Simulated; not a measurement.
With PBE in a plane-wave PAW code, Cr in the bcc (W type) structure (Im-3m) relaxes to a = 2.866 Å.

Electronic character: metallic (no gap). The magnetic state found is antiferromagnetic.

Measured, for comparison: a (Å) 2.877 [static lattice; 0 K; as given in H. Levämäki, M. P. J. Punkkinen, K. Kokko et al., Physical Review B (2014), arXiv:1402.3671] against 2.866. The calculation is for a static lattice.

The cell was relaxed with PBE under the symmetry of its start, as lowered by the spin order. The final state is antiferromagnetic, chosen from 3 collinear starts compared on coarse meshes (ties went to the first, and starts can fall back to one state), not a proven ground state. Textbook magnetic order: a spin-density-wave antiferromagnet.

Potentials: the earlier of the program's two PAW sets.
